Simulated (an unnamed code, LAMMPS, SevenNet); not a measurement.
Equilibrium lattice constant a of rock-salt NiO: levels of theory against measurement

Reference value: 4.170 Å (measured, 5 K, zero-point motion not removed, pseudo-cubic cell; as tabulated in Yang et al. (2022), arXiv:2205.02972).

```
level (code)                                 value (Å)  difference (%)
-------------------------------------------  ---------  --------------
ionic model pedone2006 (rigid ions, LAMMPS)      4.190           +0.48
SevenNet-l3i5                                    4.223           +1.27
LDA (unnamed code)                                     4.061           -2.61
BLYP (unnamed code)                                    4.252           +1.97
PBE (unnamed code)                                     4.192           +0.53
revPBE (unnamed code)                                  4.227           +1.37
RPBE (unnamed code)                                    4.241           +1.70
PBE-D4 (unnamed code)                                  4.162           -0.19
PBE+U (ortho-atomic projectors) (unnamed code)         4.255           +2.04
r²SCAN (unnamed code)                                  4.163           -0.17
r²SCAN-D4 (unnamed code)                               4.153           -0.41
r²SCAN+rVV10 (unnamed code)                            4.149           -0.50
```

Once the reference is moved by up to 0.33 % (a margin picked here for doubts on the reference and the settings, and for temperature and zero-point motion) and values within 0.10 % count as equal, the nearest can be r²SCAN (-0.17 %), PBE-D4 (-0.19 %), r²SCAN-D4 (-0.41 %), ionic model pedone2006 (+0.48 %), r²SCAN+rVV10 (-0.50 %) or PBE (+0.53 %). By the same margin the farthest can be LDA (-2.61 %), PBE+U (ortho-atomic projectors) (+2.04 %) or BLYP (+1.97 %).

The reference isn't brought to a static lattice, while the calculations are for one, so the differences are not the levels' errors alone. A static lattice is as a rule a little smaller than the measured one. Spin-polarised runs: LDA (opposed moments), BLYP (opposed moments), PBE (opposed moments), revPBE (opposed moments), RPBE (opposed moments), PBE-D4 (opposed moments), PBE+U (ortho-atomic projectors) (opposed moments), r²SCAN (opposed moments), r²SCAN-D4 (opposed moments), r²SCAN+rVV10 (opposed moments). PBE-D4: a distance lies near a switch of the dispersion term, which can move the cell. PBE+U (ortho-atomic projectors): results with U depend on the projectors and the PAW data. PBE+U (ortho-atomic projectors) takes U_eff Ni 6.2 eV. Cutoffs and k meshes differ between the levels. The unnamed code's density-functional and Hartree–Fock values are scalar-relativistic unless marked +SOC, with PAW data made under PBE.

Empirical potentials (ionic model pedone2006) are fitted to chosen data: where that held the value shown, agreement is built in, and what lay outside the fit can be far off. Machine-learned potentials (SevenNet-l3i5) are trained on DFT data: a solid inside that data is no test of them.

Differences are worked out from the printed values.

The unnamed code is an electronic-structure program.
